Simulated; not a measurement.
**hcp Ru**

All values below come from PBE (PAW).

Run with plane-wave cutoff 520 eV, 30×30×16 k mesh (along the axes of the cell as run), Fermi–Dirac smearing 0.061 eV (set by the program), no spin polarisation, scalar-relativistic PAW data made under PBE.

Cell: measured lattice: a = b = 2.7058 Å, c = 4.2816 Å, α = β = 90.00°, γ = 120.00°.

| Item | Result |
|---|---|
| elastic constant C11 | 606 GPa |
| elastic constant C12 | 199 GPa |
| elastic constant C13 | 180 GPa |
| elastic constant C33 | 674 GPa |
| elastic constant C44 | 195 GPa |
| elastic constant C66 | 203 GPa |
| Voigt–Reuss–Hill bulk modulus | 334 GPa |
| Voigt–Reuss–Hill shear modulus (Hill average) | 206 GPa |
| Young modulus | 513 GPa |
| Poisson ratio | 0.244 |

Measured, for comparison: elastic constant C11 563 GPa, elastic constant C12 188 GPa, elastic constant C13 168 GPa, elastic constant C33 624 GPa, elastic constant C44 181 GPa (temperature not stated, not corrected to a static lattice; as tabulated in Mehl and Papaconstantopoulos (1996), arXiv:mtrl-th/9602003). Computed (rounded) less measured: elastic constant C11 +8 %, elastic constant C12 +6 %, elastic constant C13 +7 %, elastic constant C33 +8 %, elastic constant C44 +8 %. A static lattice is as a rule a little smaller and stiffer than an uncorrected measurement, which narrows the difference in the elastic constant C11, elastic constant C12, elastic constant C13, elastic constant C33, elastic constant C44 and would widen misses of the other sign.

Note: the cell isn't this level's own, so it is under compression (4.9 GPa along a and b, 3.6 GPa along c), which raises the elastic constants. The differences from measurement are therefore not those of PBE at its own relaxed lattice.

Elastic constants are with the ions relaxed.

Computed values are for the static lattice.

The program is a first-principles code.
